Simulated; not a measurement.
Redistribution: C4H10S + CH4S → C3H8S2 + C2H6

Species: C4H10S (1-butanethiol) `CCCCS`, singlet; CH4S (methanethiol) `CS`, singlet; C3H8S2 (1,3-propanedithiol) `SCCCS`, singlet; C2H6 (ethane) `CC`, singlet. The partners trade CH3 for SH; both sit on C, so the bond types are kept.

Shapes, held fixed at every level: PBE0-D4/def2-TZVP. Flexible molecules stand in one conformer, not always the lowest. Programs: an electronic-structure code. The zero-point and thermal change to 298 K, harmonic and unscaled (PBE0-D4/def2-TZVP), is +0.1 kJ/mol.

**What was measured.** Tabulated heats of formation (Active Thermochemical Tables, CRC Handbook of Chemistry and Physics): C4H10S -88.0 (CRC); CH4S -22.9 (CRC); C3H8S2 -29.8 (CRC); C2H6 -83.8 (ATcT) kJ/mol, which give ΔH(298 K) = -2.7 kJ/mol.

```json
{"level": "HF/def2-TZVPP", "kind": "Hartree–Fock", "ΔH (kJ/mol)": "+2.1", "computed − measured": "+4.8", "core time (all species)": "–"}
{"level": "PBE0-D4/def2-TZVPP", "kind": "global hybrid", "ΔH (kJ/mol)": "-3.4", "computed − measured": "-0.7", "core time (all species)": "21 s"}
{"level": "wB97M-V/def2-TZVPP", "kind": "range-separated hybrid", "ΔH (kJ/mol)": "-2.6", "computed − measured": "0.0", "core time (all species)": "70 s"}
{"level": "B2PLYP/def2-TZVPP", "kind": "double hybrid", "ΔH (kJ/mol)": "-2.1", "computed − measured": "+0.6", "core time (all species)": "38 s"}
{"level": "CCSD(T)/def2-SVP", "kind": "coupled cluster or CI", "ΔH (kJ/mol)": "-6.6", "computed − measured": "-3.9", "core time (all species)": "34 s"}
{"level": "CCSD/def2-TZVPP", "kind": "coupled cluster or CI", "ΔH (kJ/mol)": "-1.5", "computed − measured": "+1.2", "core time (all species)": "–"}
{"level": "CCSD(T)/CBS estimate", "kind": "coupled cluster or CI", "ΔH (kJ/mol)": "-2.5", "computed − measured": "+0.2", "core time (all species)": "36 min"}
```

Nearest: wB97M-V/def2-TZVPP (0.0); farthest: HF/def2-TZVPP (+4.8). 7 of 7 levels lie within 10 kJ/mol. The CBS estimate extrapolates MP2 from def2-TZVPP and def2-QZVPP and adds CCSD(T) − MP2 in the triple-zeta set, cores frozen. Core time is wall time times threads, on shared x86 and Arm servers, and rough.

Run times: 24 of the runs behind this (inputs of 6 to 15 atoms) took 0.2 s to 18 min of wall time each (median 4.3 s), on 2 to 4 threads of Arm Neoverse V1 or Intel Xeon 6975P-C (where recorded). Among them: PBE0-D4/def2-TZVPP single point (4 runs), 0.35 to 4.6 s each; CCSD(T)/def2-SVP single point (4 runs), 0.2 to 12 s each; wB97M-V/def2-TZVPP single point (4 runs), 1.1 to 18 s each; CCSD(T)/def2-TZVPP single point (4 runs), 1.4 s to 18 min each; PBE0-D4/def2-TZVP vibrational analysis (4 runs), 7.5 s to 4.7 min each. The times give a sense of scale, and aren't a controlled comparison. Some hosts were shared with other jobs. The program was a development build.
